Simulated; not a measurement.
C$_{4}$H$_{10}$FO (charge -1), closed shell: at a first-order saddle point.

The input file, in.yaml:

```yaml
crystal:
  periodic: [false, false, false]
  atoms:
    - {symbol: F, position_ang: [-1.012693, 0.104086, 2.575991]}
    - {symbol: C, position_ang: [-0.041329, 0.085124, 0.965608]}
    - {symbol: C, position_ang: [-0.871323, 1.133338, 0.299487]}
    - {symbol: C, position_ang: [-0.340054, -1.354246, 0.707061]}
    - {symbol: O, position_ang: [1.470250, 0.195391, -0.372588]}
    - {symbol: C, position_ang: [1.193855, 0.130909, -1.692905]}
    - {symbol: H, position_ang: [0.784889, 0.366299, 1.586100]}
    - {symbol: H, position_ang: [-0.384266, 2.107589, 0.361575]}
    - {symbol: H, position_ang: [-1.842595, 1.185817, 0.794301]}
    - {symbol: H, position_ang: [-1.019949, 0.895298, -0.757606]}
    - {symbol: H, position_ang: [0.293188, -1.993313, 1.322946]}
    - {symbol: H, position_ang: [-1.382360, -1.556112, 0.964823]}
    - {symbol: H, position_ang: [-0.172161, -1.604379, -0.344049]}
    - {symbol: H, position_ang: [0.429964, -0.642629, -1.971566]}
    - {symbol: H, position_ang: [0.806772, 1.080542, -2.139573]}
    - {symbol: H, position_ang: [2.087911, -0.133716, -2.299605]}
basis:
  gaussian: {orbitals: "def2-TZVPPD.json"}
total_charge: -1
hamiltonian: {xc: {name: CAM-B3LYP}, dispersion: d4}
```

The basis file named in the input lies beside it (Basis Set Exchange, JSON).

Command:

```bash
dft run in.yaml --threads 2 --pin off --events-out ev --progress --plain --max-ram 20480MiB --backend cuda --devices 0, --max-vram 18GiB
```

What the program printed:

```
Functional definition: CAM-B3LYP
  name "CAM-B3LYP"
  cite "Yanai, Tew & Handy, Chem. Phys. Lett. 393, 51 (2004) doi:10.1016/j.cplett.2004.06.011"
  cite "Iikura, Tsuneda, Yanai & Hirao, J. Chem. Phys. 115, 3540 (2001) doi:10.1063/1.1383587"
  cite "Becke, Phys. Rev. A 38, 3098 (1988) doi:10.1103/PhysRevA.38.3098"
  cite "Lee, Yang & Parr, Phys. Rev. B 37, 785 (1988) doi:10.1103/PhysRevB.37.785"
  cite "Vosko, Wilk & Nusair, Can. J. Phys. 58, 1200 (1980) doi:10.1139/p80-159"
  parameter alpha = 0.19
  parameter beta = 0.46
  parameter omega = 0.33/bohr
  parameter ac = 0.81
  # Exact exchange under (alpha + beta erf(omega r))/r, Becke's under what is left of 1/r.
  exchange = (1 - alpha - beta)*b88_x + beta*b88_x_sr(omega) + alpha*exact_x + beta*exact_x_lr(omega)
  correlation = (1 - ac)*vwn5_c + ac*lyp_c
1667 factors; their error is unknown
588 factors; integrals over basis functions are off by at most 2.8e-5 eV
mean field evaluation 1: about -9069.2183 eV, gradient 5.1e1 eV
mean field evaluation 2: about -9067.0423 eV, gradient 6.4e1 eV
mean field evaluation 4: about -9074.4110 eV, gradient 3.1e0 eV
mean field evaluation 8: about -9074.4246 eV, gradient 4.9e-1 eV
mean field evaluation 16: about -9074.3902 eV, gradient 6.2e-4 eV
mean field -9074.39018952 eV, -333.4776886221 hartree, gradient 2.4e-5 eV, S^2 0.000000; 0 other end points of the search recorded, 0 dependent functions left out
reference -9074.39034954 eV, -333.4776945030 hartree; 26, 26 occupied and 372, 372 virtual orbitals, 1667 factors
Total energy: -9074.67098885 eV, -333.4880078072 hartree
```

The lines “mean field evaluation” count trial sets of orbitals through the whole run, from several starts and some on an approximate energy, so they need not fall steadily or lie above the final value.

The run took 3.8 s on 2 CPU threads and a share of one NVIDIA H100 (shared host), with 0.92 GiB of host memory at its peak.
